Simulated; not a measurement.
# Al2H2 (triplet): wave-function methods side by side at scale of all distances = 0.882, 6-31G, part 2 of 2

Gaussian basis; 6-31G, core rule «outside noble gas», up to 10 orbitals frozen.

## 11. CASSCF and NEVPT2, 4 electrons in 4 orbitals

Contents of in.yaml:

```yaml
crystal:
  periodic: [false, false, false]
  atoms:
    - {symbol: Al, position_ang: [0.000000, 0.000000, 1.014305]}
    - {symbol: Al, position_ang: [0.000000, 0.000000, -1.014305]}
    - {symbol: H, position_ang: [0.000000, 0.000000, 2.403052]}
    - {symbol: H, position_ang: [0.000000, 0.000000, -2.403052]}
basis:
  gaussian: {orbitals: 6-31G}
magnetization: {spin_polarized: false, initial_magnetization: 2}
correlation: {method: sc_nevpt2, electrons: outside_noble_gas, active_space: {window: {electrons: 4, orbitals: 4}}}
```

Started as:

```bash
dft run in.yaml --threads 1 --pin off --events-out ev --progress --plain --max-ram 2393MiB
```

Log:

```text
Functional definition: HF
  name "HF"
  cite "Fock, Z. Phys. 61, 126 (1930) doi:10.1007/BF01340294"
  parent pbe
  exchange = exact_x
  correlation = 0
340 factors; integrals over basis functions are off by at most 1.1e-4 eV
mean field evaluation 1: about -13191.5035 eV, gradient 8.3e0 eV
mean field evaluation 2: about -13191.5272 eV, gradient 8.4e0 eV
mean field evaluation 4: about -13192.0633 eV, gradient 3.3e-1 eV
mean field evaluation 8: about -13192.0644 eV, gradient 1.2e-4 eV
mean field -13192.06443715 eV, -484.7994261629 hartree, gradient 1.5e-6 eV, S^2 2.000000; 0 other end points of the search recorded, 0 dependent functions left out
reference -13192.06443715 eV, -484.7994261629 hartree; 15, 13 occupied and 15, 17 virtual orbitals, 340 factors
state -13192.46082353 eV, -484.8139930936 hartree
state -13192.46082353 eV, -484.8139930936 hartree; corrected -13193.53975411 eV, -484.8536430611 hartree
Total energy: -13193.53975411 eV, -484.8536430611 hartree
```

Run time: 0.57 s. Hardware: 1 thread of Arm Neoverse V1, shared host.

From the report: 10 determinants; active occupations 1.98, 1.00, 1.00, 0.02.

## 12. CASSCF and MRCISD+Q, 8 electrons in 10 orbitals

in.yaml: that of step 11 with these lines changed.

```diff
@@ -10,2 +10,2 @@
 magnetization: {spin_polarized: false, initial_magnetization: 2}
-correlation: {method: sc_nevpt2, electrons: outside_noble_gas, active_space: {window: {electrons: 4, orbitals: 4}}}
+correlation: {method: fic_mrcisd_q, electrons: outside_noble_gas, active_space: {window: {electrons: 8, orbitals: 10}, shells: [{species: Al, l: s, shell: 3}, {species: Al, l: p, shell: 3}, {species: H, l: s, shell: 1}]}}
```

Launched as before.

Log:

```text
Functional definition: HF
  name "HF"
  cite "Fock, Z. Phys. 61, 126 (1930) doi:10.1007/BF01340294"
  parent pbe
  exchange = exact_x
  correlation = 0
586 factors; integrals over basis functions are off by at most 5.2e-8 eV
mean field evaluation 1: about -13191.5021 eV, gradient 8.3e0 eV
mean field evaluation 2: about -13191.5270 eV, gradient 8.4e0 eV
mean field evaluation 4: about -13192.0634 eV, gradient 3.3e-1 eV
mean field evaluation 8: about -13192.0647 eV, gradient 1.3e-4 eV
mean field -13192.06466162 eV, -484.7994344121 hartree, gradient 1.7e-6 eV, S^2 2.000000; 0 other end points of the search recorded, 0 dependent functions left out
reference -13192.06466162 eV, -484.7994344121 hartree; 15, 13 occupied and 15, 17 virtual orbitals, 586 factors
state -13193.58992368 eV, -484.8554867589 hartree
contracted CI cycle   1: correlation 0.00000000 eV, 0.0000000000 hartree, residual 4.19e0 eV
contracted CI cycle   2: correlation -0.50181624 eV, -0.0184414068 hartree, residual 9.94e-1 eV
contracted CI cycle   3: correlation -0.52819988 eV, -0.0194109877 hartree, residual 2.37e-1 eV
contracted CI cycle   4: correlation -0.52953918 eV, -0.0194602060 hartree, residual 6.51e-2 eV
contracted CI cycle   5: correlation -0.52961874 eV, -0.0194631296 hartree, residual 1.65e-2 eV
contracted CI cycle   6: correlation -0.52962492 eV, -0.0194633568 hartree, residual 4.21e-3 eV
contracted CI cycle   7: correlation -0.52962531 eV, -0.0194633712 hartree, residual 1.17e-3 eV
state -13193.58992368 eV, -484.8554867589 hartree; corrected -13194.12969842 eV, -484.8753231146 hartree
Total energy: -13194.12969842 eV, -484.8753231146 hartree
Checks for a lower state left out: starts, orbital_swaps
```

Run time: 7 s. Hardware: 1 thread of Arm Neoverse V1, shared host; peak memory 0.51 GiB.

From the report: 5,464 determinants; active occupations 1.98, 1.97, 1.97, 0.98, 0.98, 0.04, 0.02, 0.02, 0.02, 0.01.

## 13. CASSCF and NEVPT2, 8 electrons in 10 orbitals

Contents of in.yaml:

```yaml
crystal:
  periodic: [false, false, false]
  atoms:
    - {symbol: Al, position_ang: [0.000000, 0.000000, 1.014305]}
    - {symbol: Al, position_ang: [0.000000, 0.000000, -1.014305]}
    - {symbol: H, position_ang: [0.000000, 0.000000, 2.403052]}
    - {symbol: H, position_ang: [0.000000, 0.000000, -2.403052]}
basis:
  gaussian: {orbitals: 6-31G}
magnetization: {spin_polarized: false, initial_magnetization: 2}
correlation: {method: sc_nevpt2, electrons: outside_noble_gas, active_space: {window: {electrons: 8, orbitals: 10}, shells: [{species: Al, l: s, shell: 3}, {species: Al, l: p, shell: 3}, {species: H, l: s, shell: 1}]}}
```

Launched as before.

Log:

```text
Functional definition: HF
  name "HF"
  cite "Fock, Z. Phys. 61, 126 (1930) doi:10.1007/BF01340294"
  parent pbe
  exchange = exact_x
  correlation = 0
586 factors; integrals over basis functions are off by at most 5.2e-8 eV
mean field evaluation 1: about -13191.5021 eV, gradient 8.3e0 eV
mean field evaluation 2: about -13191.5270 eV, gradient 8.4e0 eV
mean field evaluation 4: about -13192.0634 eV, gradient 3.3e-1 eV
mean field evaluation 8: about -13192.0647 eV, gradient 1.3e-4 eV
mean field -13192.06466162 eV, -484.7994344121 hartree, gradient 1.7e-6 eV, S^2 2.000000; 0 other end points of the search recorded, 0 dependent functions left out
reference -13192.06466162 eV, -484.7994344121 hartree; 15, 13 occupied and 15, 17 virtual orbitals, 586 factors
state -13193.58992368 eV, -484.8554867589 hartree
state -13193.58992368 eV, -484.8554867589 hartree; corrected -13193.94733356 eV, -484.8686213295 hartree
Total energy: -13193.94733356 eV, -484.8686213295 hartree
Checks for a lower state left out: starts, orbital_swaps
```

Run time: 4.8 s. Hardware: 1 thread of Arm Neoverse V1, shared host.

From the report: 5,464 determinants; active occupations 1.98, 1.97, 1.97, 0.98, 0.98, 0.04, 0.02, 0.02, 0.02, 0.01.

## 14. Full CI

in.yaml: that of step 13 with these lines changed.

```diff
@@ -10,2 +10,2 @@
 magnetization: {spin_polarized: false, initial_magnetization: 2}
-correlation: {method: sc_nevpt2, electrons: outside_noble_gas, active_space: {window: {electrons: 8, orbitals: 10}, shells: [{species: Al, l: s, shell: 3}, {species: Al, l: p, shell: 3}, {species: H, l: s, shell: 1}]}}
+correlation: {method: fci, electrons: outside_noble_gas}
```

Launched as before.

Log:

```text
Functional definition: HF
  name "HF"
  cite "Fock, Z. Phys. 61, 126 (1930) doi:10.1007/BF01340294"
  parent pbe
  exchange = exact_x
  correlation = 0
586 factors; integrals over basis functions are off by at most 5.2e-8 eV
mean field evaluation 1: about -13191.5021 eV, gradient 8.3e0 eV
mean field evaluation 2: about -13191.5270 eV, gradient 8.4e0 eV
mean field evaluation 4: about -13192.0634 eV, gradient 3.3e-1 eV
mean field evaluation 8: about -13192.0647 eV, gradient 1.3e-4 eV
mean field -13192.06466162 eV, -484.7994344121 hartree, gradient 1.7e-6 eV, S^2 2.000000; 0 other end points of the search recorded, 0 dependent functions left out
mean field evaluation 16: about -13192.1384 eV, gradient 2.4e-1 eV
10 core orbitals not correlated: weight in the atoms' cores, before any rotation towards them, 1.000 or more for the frozen orbitals, at most 0.000 for the correlated occupied ones
reference -13192.06466162 eV, -484.7994344121 hartree; 5, 3 occupied and 15, 17 virtual orbitals, 586 factors
state -13194.13658297 eV, -484.8755761172 hartree
Total energy: -13194.13658297 eV, -484.8755761172 hartree
```

It took 43 s on 1 thread of Arm Neoverse V1, shared host; peak memory 0.37 GiB.

From the report: 2,920,256 determinants, symmetry B1g.

## 15. Natural occupations

Natural occupations of the FCI state about the gap (report; correlated orbitals 1 to 10): 1.969, 1.963, 1.958, 0.980, 0.980, 0.046, 0.023, 0.023, 0.022, 0.007. The count of effectively unpaired electrons, Σ n²(2 − n)², is 2.03; a single determinant of this spin has 2.

## 16. The ladder

The yardstick is full CI for this spin, exact in this basis with these frozen cores. Rows without a time come out of other runs: HF, MP2 and CCSD of CCSD(T), CCSDT of CCSDT(Q), CASSCF and MRCISD of the multireference runs. The times of RCCSD(T), UCCSD(T) include forces.

Differences are taken before rounding.

```tsv
method	energy from the lowest RHF (kJ/mol)	from FCI (kJ/mol)	time
RHF	0.0	+199.9	
UHF	-7.3	+192.7	
RMP2	-139.0	+60.9	
UMP2	-140.7	+59.3	
CISD	-187.2	+12.8	1.1 s
RCCSD	-194.5	+5.4	
UCCSD	-194.6	+5.3	
RCCSD(T)	-198.1	+1.8	0.9 s
UCCSD(T)	-198.1	+1.8	0.9 s
BCCD(T)	-198.1	+1.8	0.72 s
RCCSDT	-199.6	+0.3	
UCCSDT	-199.6	+0.3	
CISDTQ	-199.6	+0.3	7 s
RCCSDT(Q)	-199.8	+0.1	3.4 s
UCCSDT(Q)	-199.8	+0.1	3.1 s
CASSCF pair	-38.2	+161.7	
NEVPT2 pair	-142.3	+57.6	0.57 s
MRCISD pair	-190.1	+9.8	
MRCISD+Q pair	-199.3	+0.6	0.87 s
CASSCF valence	-147.2	+52.7	
NEVPT2 valence	-181.7	+18.3	4.8 s
MRCISD valence	-198.3	+1.6	
MRCISD+Q valence	-199.3	+0.7	7 s
FCI	-199.9	0	43 s
```

Among the levels timed on like hardware and quicker than the yardstick, those that no quicker one beats, quickest first: NEVPT2 pair (0.57 s, +57.6 kJ/mol); BCCD(T) (0.72 s, +1.8 kJ/mol); MRCISD+Q pair (0.87 s, +0.6 kJ/mol); UCCSDT(Q) (3.1 s, +0.1 kJ/mol).

## 17. Results

The summary covers parts 1 to 2.

| quantity | value |
| --- | --- |
| FCI below the RHF energy | -2.0721 eV |
| RMP2 from FCI | +60.9 kJ/mol |
| UMP2 from FCI | +59.3 kJ/mol |
| RCCSD from FCI | +5.4 kJ/mol |
| RCCSD(T) from FCI | +1.8 kJ/mol |
| UCCSD(T) from FCI | +1.8 kJ/mol |
| RCCSDT(Q) from FCI | +0.1 kJ/mol |
| UCCSDT(Q) from FCI | +0.1 kJ/mol |
| NEVPT2 pair from FCI | +57.6 kJ/mol |
| MRCISD+Q pair from FCI | +0.6 kJ/mol |
| NEVPT2 valence from FCI | +18.3 kJ/mol |
| levels within 1 kcal/mol (43 meV) | RCCSD(T), UCCSD(T), BCCD(T), RCCSDT, UCCSDT, CISDTQ, RCCSDT(Q), UCCSDT(Q), MRCISD+Q pair, MRCISD valence, MRCISD+Q valence |
| T1 diagnostic | 0.020 |
| effectively unpaired electrons | 2.03 |

What this shows: RCCSD(T) lands +1.8 kJ/mol from the yardstick (0.9 % of the correlation energy). One determinant dominates. Of the multireference levels listed MRCISD+Q pair comes nearest in total energy (+0.6 kJ/mol), which doesn't show that its space is the better one. These misses are within one basis, not against nature; the frozen cores of restricted and unrestricted runs differ, which can shift their rows.

UCCSDT(Q) reaches 0.1 kJ/mol from the reference in 3.1 s, where FCI took 43 s; the quickest level in the cost chart, NEVPT2 pair, takes 0.57 s and misses by 57.6 kJ/mol.
